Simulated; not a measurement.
**Data sheet: SnTe (DFT)**

SnTe:
```cif
data_Sn4Te4
_chemical_formula_sum 'Te4 Sn4'
_space_group_name_H-M_alt 'Fm-3m'
_space_group_IT_number 225
_space_group_name_Hall '-F 4 2 3'
_cell_length_a 6.23586
_cell_length_b 6.23586
_cell_length_c 6.23586
_cell_angle_alpha 90.000
_cell_angle_beta 90.000
_cell_angle_gamma 90.000
loop_
_atom_site_label
_atom_site_type_symbol
_atom_site_symmetry_multiplicity
_atom_site_Wyckoff_symbol
_atom_site_fract_x
_atom_site_fract_y
_atom_site_fract_z
_atom_site_occupancy
Te1 Te 4 a 0.00000 0.00000 0.00000 1
Sn1 Sn 4 b 0.50000 0.50000 0.50000 1
```
(The calculation used a cell of 2 atoms; values per cell refer to that cell.)

Space group Fm-3m (No. 225), rock salt; conventional cell a = 6.2359 Å, b = 6.2359 Å, c = 6.2359 Å, α = 90.00°, β = 90.00°, γ = 90.00°.

Method: the unnamed program at the LDA level (PAW). Structure relaxed to zero pressure with the same functional. Other levels are named where they apply.

**Cell and energy**

* **Volume per atom**: 30.31 Å³
* **Density**: 6.75 g/cm³
* **Formation energy from the elements (no fitted shifts)**: -0.27 eV/atom

**Electronic structure**

- Electronic character = no gap, with almost no states at the Fermi level (zero-gap or semimetallic)
- Density of states at the Fermi level = 0.00 states/eV per atom (mean over ±0.08 eV)

**Mechanics**

Bulk modulus (Birch–Murnaghan fit): 50.5 GPa
Pressure derivative B′: 4.5
Elastic constants (relaxed ions, GPa): C11 = 144, C12 = 3.1, C44 = 16.5
Mechanical stability: stable (all eigenvalues of C positive)
Hill bulk and shear moduli: 50.1 and 31.0 GPa
Young's modulus: 77.0 GPa
Poisson's ratio: 0.24
Debye temperature from the elastic constants: 227 K

**Phonons**

* **Highest zone-centre frequency**: 1.00 THz
* **Zone-centre stability**: no imaginary mode at Γ

Measured values beside these (the calculation is for a static lattice, so differences also hold thermal and zero-point effects unless the basis says static lattice):

| quantity | measured | LDA | basis and source |
|---|---|---|---|
| gap (eV) | 0.30 | 0.00 (no spin–orbit coupling) | bulk gap, ARPES or transport; rounded; 0 K or low temperature; 4 K; as given in Yoichi Ando, Journal of the Physical Society of Japan (2013), arXiv:1304.5693 |
| a (Å) | 6.316 | 6.236 | room temperature; as given in Ayanesh Maiti, Ankita Singh, Kartik K. Iyer et al., Applied Physics Letters (2022), arXiv:2109.01420 |
| B₀ (GPa) | 37.8 | 50.5 | temperature not stated; as given in Cormac Toher, Corey Oses, Jose J. Plata et al., Physical Review Materials (2017), arXiv:1611.05714 |
| K_Hill (GPa) | 37.8 | 50.1 | temperature not stated; as given in Cormac Toher, Corey Oses, Jose J. Plata et al., Physical Review Materials (2017), arXiv:1611.05714 |
| G_Hill (GPa) | 20.8 | 31.0 | temperature not stated; as given in Cormac Toher, Corey Oses, Jose J. Plata et al., Physical Review Materials (2017), arXiv:1611.05714 |
| C11 (GPa) | 109 | 144 | temperature not stated; as given in arXiv:1811.08464 |
| C12 (GPa) | 2.1 | 3.1 | temperature not stated; as given in arXiv:1811.08464 |
| C44 (GPa) | 9.7 | 16.5 | temperature not stated; as given in arXiv:1811.08464 |
| ΔH_f (eV/atom) | -0.31 | -0.27 | room temperature; 298 K; as given in Amanda Wang, Ryan Kingsbury, Matthew McDermott et al., Scientific Reports (2021), doi:10.1038/s41598-021-94550-5 |

The LDA relaxation kept the symmetry of its start. As this level gives no gap, shear constants depend on the k-mesh and smearing (Fermi–Dirac, 0.1 eV here). As this level gives no gap, phonon frequencies hold no LO–TO term and depend on the k-mesh and smearing (Fermi–Dirac, 0.1 eV here). The references are the lowest solids computed at this level, not always the standard phases. Scalar-relativistic: spin–orbit coupling is off unless named, which matters more the heavier the elements.

Potentials: the later of the program's two PAW sets.
